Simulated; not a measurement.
Rock-salt NaF, relaxed (plane waves) with several semilocal functionals. Each gives its own volume and its own bulk modulus:

| level | V0 (Å³/atom) | bulk modulus B0 (GPa) | ln V0 | ln B0 |
|---|---|---|---|---|
| LDA | 11.410 | 61.22 | 2.4345 | 4.1145 |
| r²SCAN | 12.120 | 54.38 | 2.4949 | 3.9960 |
| PBE | 12.990 | 44.73 | 2.5642 | 3.8006 |

### Question
Fit a straight line to ln B0 against ln V0. What does it predict for PBEsol, whose volume is 12.399 Å³/atom?

### Answer
With x = ln V0 and y = ln B0: means 2.49787 and 3.97037; Σ(Δx Δy) = -0.02047, Σ(Δx²) = 0.008424, so the slope is -2.43. At x = 2.5176 the line gives y = 3.97037 + (-2.43) × (2.5176 − 2.49787) = 3.9224, or 50.52 GPa. The run with PBEsol gives 48.50 GPa, -4.0 % from the line. The rows used scatter about it by up to 1.9 %, while the largest value lies 37 % above the smallest. For comparison, PBE's own equation of state has B′ = 4.5, the slope −d ln B/d ln V at a fixed functional; the two needn't agree, since functionals also differ at one volume.

Measured: 53.1 GPa (measured, 0 K value with the zero-point phonon effect removed; as tabulated in Mejia-Rodriguez and Trickey (2018), arXiv:1807.09216).

The program's density-functional and Hartree–Fock values are scalar-relativistic unless marked +SOC, with PAW data made under PBE.

The program is a code for electronic structure.
